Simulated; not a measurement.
**Cohesive energy of some alkali halides**

Method: HSE06 (PAW). References are measured values corrected to a static lattice or taken at low temperature (these still hold zero-point motion).

Values in eV/atom.

```json
[
 {"solid": "rock-salt NaCl", "reference": "3.34", "HSE06": "3.12", "error (eV/atom)": "-0.22"},
 {"solid": "rock-salt KCl", "reference": "3.37", "HSE06": "3.16", "error (eV/atom)": "-0.21"},
 {"solid": "rock-salt LiF", "reference": "4.46", "HSE06": "4.23", "error (eV/atom)": "-0.23"},
 {"solid": "rock-salt LiCl", "reference": "3.59", "HSE06": "3.38", "error (eV/atom)": "-0.21"},
 {"solid": "rock-salt KF", "reference": "3.85", "HSE06": "3.60", "error (eV/atom)": "-0.25"},
 {"solid": "CsCl-type CsCl", "reference": "3.33†", "HSE06": "3.05", "error (eV/atom)": "-0.28"},
 {"solid": "rock-salt NaF", "reference": "3.97", "HSE06": "3.73", "error (eV/atom)": "-0.24"},
 {"solid": "rock-salt RbCl", "reference": "3.32", "HSE06": "?", "error (eV/atom)": "?"}
]
```

**Question.** Estimate the withheld HSE06 value.

**Answer.** The errors of the other rows run from -0.28 eV/atom to -0.21 eV/atom, with a median of -0.23 eV/atom; carried to the reference 3.32 it gives 3.09 eV/atom. The run gives 3.10 eV/atom (-0.22 eV/atom); the row was picked among those where that median comes within half of the row's own error. Over these 8 solids the mean error is -0.23 eV/atom, the mean absolute error 0.23 eV/atom (median 0.22 eV/atom), and the worst case CsCl-type CsCl at -0.28 eV/atom (its reference is marked and can be at fault), while the 7 unmarked rows have a mean absolute error of 0.23 eV/atom; the value is too low in 8 of 8 cases.

All these references are brought to a static lattice.

Spin–orbit coupling is left out, also for the solids with elements from indium on (CsCl-type CsCl); its size isn't shown.

† marks references with one source in our tables, § those from which another value on file, of any temperature, differs by over 15 %.

Differences are worked out from the printed values.

Free atoms are spin-polarised, in the lowest state found; at levels without +SOC their spin–orbit coupling is left out. Each level is taken at its own relaxed cell. The program's density-functional and Hartree–Fock values are scalar-relativistic unless marked +SOC, with PAW data made under PBE.

Not in this set, of the alkali halides with a reference value in our tables and a result at some level: 5 for spin–orbit terms of free atoms that are large (Br, In, Sn, Te, I, elements past barium) (CsCl-type CsBr, CsCl-type CsI, rock-salt KBr, rock-salt LiBr, rock-salt RbBr); 2 for sources at odds (rock-salt KI, rock-salt NaI). These can be a level's worst cases. At least 5 more with a reference value are held back for tests. Layered and molecular crystals are counted apart.

References as tabulated in Mejia-Rodriguez and Trickey (2018), arXiv:1807.09216; Doll and Stoll (1997), arXiv:cond-mat/9707218; Doll and Stoll (1998), arXiv:cond-mat/9801031. Worked out here from the CRC Handbook's enthalpies at 298 K, with a Debye model for the thermal and zero-point parts: CsCl.
